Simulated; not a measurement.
**SnSe (Pnma, No. 62): properties by level of theory**

Reference values: band gap 0.91 eV (measured, temperature not stated, no zero-point or thermal correction, compiled measured gap; kind and temperature not stated; as tabulated in Kothakonda et al. (2022), arXiv:2208.02841).

| level (code) | cohesive energy (eV/atom) | band gap (eV) |
|---|---|---|
| PBEsol | 3.73 | 0.36 |
| PBE-D3(BJ) | 3.69 | 0.43 |
| r²SCAN+rVV10 | 3.56 | 0.86 |
| HSE06 | 3.21 | 1.16 |

Computed values are for a static lattice. Levels without +SOC have no spin–orbit coupling; where heavier elements are present it shifts gaps, mostly down, and can invert bands.  PBEsol, HSE06: the cell comes from a level without a dispersion term, which matters for the spacing of layers, chains or molecules. Each level is taken at its own relaxed cell. Cutoffs and k meshes differ between the levels. The program's density-functional and Hartree–Fock values are scalar-relativistic unless marked +SOC, with PAW data made under PBE.

Caveats: the cell comes from a level without a dispersion term, which matters for the spacing of layers, chains or molecules (PBEsol, HSE06). The program's density-functional and Hartree–Fock values are scalar-relativistic unless marked +SOC, with PAW data made under PBE.

Unless a cell is named, each level is at its own relaxed cell (PBEsol 25.87, PBE-D3(BJ) 26.24, r²SCAN+rVV10 27.18, HSE06 27.85 Å³/atom).

Free atoms are spin-polarised, in the lowest state found; at levels without +SOC their spin–orbit coupling is left out.

Computed values are for the static lattice.

The program is an electronic-structure code.
